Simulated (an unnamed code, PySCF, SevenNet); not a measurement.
# Diamond-structure Ge: properties by level of theory

Reference values: lattice constant a 5.644 Å (measured, static lattice: zero-point anharmonic expansion removed; as tabulated in Mejia-Rodriguez and Trickey (2018), arXiv:1807.09216); bulk modulus 77.3 GPa (measured, low-temperature value with the zero-point effect removed, our sources range from 77.3 to 79.4; as tabulated in Tanner et al. (2021), arXiv:2110.11888).

| level (code) | lattice parameter a (Å) | bulk modulus (GPa) |
|---|---|---|
| SevenNet-0 | 5.750 | … |
| revPBE (unnamed code) | 5.800 | … |
| PBEsol-D3(BJ) (unnamed code) | 5.624 | 71.4 |
| LC-ωPBE (unnamed code) | 5.566 | … |
| r²SCAN50 (unnamed code) | 5.608 | 88.3 |
| CCSD (PySCF) | 5.660 | 71.3 |

### Question
Fill in the missing entries.

### Answer

- SevenNet-0, bulk modulus (GPa): 43.3
- revPBE (unnamed code), bulk modulus (GPa): 55.5
- LC-ωPBE (unnamed code), bulk modulus (GPa): 97.5

Differences from the reference values (errors of the level alone only where the reference is corrected to a static lattice):

```
level          lattice constant a (%)  bulk modulus (%)
-------------  ----------------------  ----------------
SevenNet-0                      +1.88               -44
revPBE                          +2.76               -28
PBEsol-D3(BJ)                   -0.35              -7.6
LC-ωPBE                         -1.38               +26
r²SCAN50                        -0.64             +14.2
CCSD                            +0.28              -7.8
```

Nearest: lattice constant a, CCSD or PBEsol-D3(BJ); bulk modulus, PBEsol-D3(BJ) or CCSD.

Machine-learned potentials (SevenNet-0) are trained on DFT data: a solid inside that data is no test of them.

The unnamed code's density-functional and Hartree–Fock values are scalar-relativistic unless marked +SOC, with PAW data made under PBE.

Differences are worked out from the printed values.

The CCSD row is a composite: local natural orbitals with an MP2 correction, GTH-HF pseudopotentials, Gaussian bases up to triple-zeta, extrapolated over k-meshes. Its differences therefore also hold errors of these approximations, not of CCSD alone.

Static lattice: no zero-point or thermal effects.
